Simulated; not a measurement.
Property card for ZrO$_{2}$

ZrO$_{2}$:
```
CELL_PARAMETERS angstrom
      3.60134     0.00000     0.00000
      0.00000     3.60134     0.00000
      0.00000     0.00000     5.22807
ATOMIC_POSITIONS crystal
  Zr 0.00000 0.00000 0.00000
  Zr 0.50000 0.50000 0.50000
  O  0.00000 0.50000 0.19679
  O  0.00000 0.50000 0.69679
  O  0.50000 0.00000 0.30321
  O  0.50000 0.00000 0.80321
```

Space group P4_2/nmc (No. 137); conventional cell a = b = 3.6013 Å, c = 5.2281 Å, α = β = γ = 90.00°.

Method: the unnamed program at the r²SCAN level (PAW). Structure relaxed to zero pressure with the same functional. Other levels are named where they apply.

### Cell and energy

| Quantity | Result |
|---|---|
| Volume per atom | 11.30 Å³ |
| Density | 6.04 g/cm³ |
| Formation energy from the elements (no fitted shifts) | -3.69 eV/atom |

### Electronic structure

| Quantity | Value |
|---|---|
| Band gap | 4.60 eV (indirect) |
| Valence-band maximum | on the M–Γ line, 55 % of the way from M |
| Conduction-band minimum | at Γ |
| Smallest direct gap on the standard path | 4.71 eV |
| Electron effective mass | 0.63, 0.63, 2.2 mₑ (principal values) |
| Electron effective mass with spin–orbit coupling | 0.63, 0.63, 2.2 mₑ (principal values) |
| Hole effective mass | 0.70, 2.2, 10 mₑ (principal values) |
| Hole effective mass with spin–orbit coupling | 0.70, 2.2, 8.9 mₑ (principal values) |
| HSE06 gap on the r²SCAN cell | 5.71 eV |
| Gap with spin–orbit coupling | 4.60 eV |

### Mechanics

| Property | Value |
|---|---|
| Bulk modulus (Birch–Murnaghan fit) | 179 GPa |
| Pressure derivative B′ | 5.9 |
| Elastic constants (relaxed ions, GPa) | C11 = 375, C12 = 228, C13 = 63.0, C33 = 298, C44 = 27.3, C66 = 171 |
| Mechanical stability | stable (all eigenvalues of C positive) |
| Hill bulk and shear moduli | 188 and 70.8 GPa |
| Young's modulus | 189 GPa |
| Poisson's ratio | 0.33 |
| Debye temperature from the elastic constants | 510 K |

### Dielectric response

| Property | Value |
|---|---|
| Electronic dielectric constant ε∞ (DFPT) | 5.27 (xx = yy), 4.68 (zz) |
| Static dielectric constant ε0 (ions relaxed, cell fixed) | 75.0 (xx = yy), 17.9 (zz) |
| Born charges (a third of the trace) | Zr +5.44, O -2.72 e |

### Phonons

| Property | Result |
|---|---|
| Highest zone-centre frequency (without LO–TO term) | 647 cm^-1 |
| Zone-centre stability | no imaginary mode at Γ |
| Dynamical stability on the path | stable (no imaginary branch) |
| Zero-point energy | 68.2 meV/atom |
| Vibrational entropy at 300 K | 18.6 J/(K·mol of atoms) |

### Charges

| Item | Result |
|---|---|
| Bader charges | Zr +2.70, O -1.35 e |

Measured values beside these (the calculation is for a static lattice, so differences also hold thermal and zero-point effects unless the basis says static lattice):

| quantity | measured | r²SCAN | basis and source |
|---|---|---|---|
| ε∞ | 4.90 | 5.07 | temperature not stated; as given in Matteo Gerosa, Carlo Enrico Bottani, Lucia Caramella et al., Physical Review B (2015), arXiv:1508.02174 |

This is a known high-temperature phase of the composition, computed here at zero pressure and temperature. Symmetry was held in the r²SCAN relaxation. No spin polarisation was allowed. The references are the lowest solids computed at this level, not always the standard phases (solids in place of the gases). Spin–orbit coupling is left out wherever it is not named.

Potentials: the later of the program's two PAW sets.
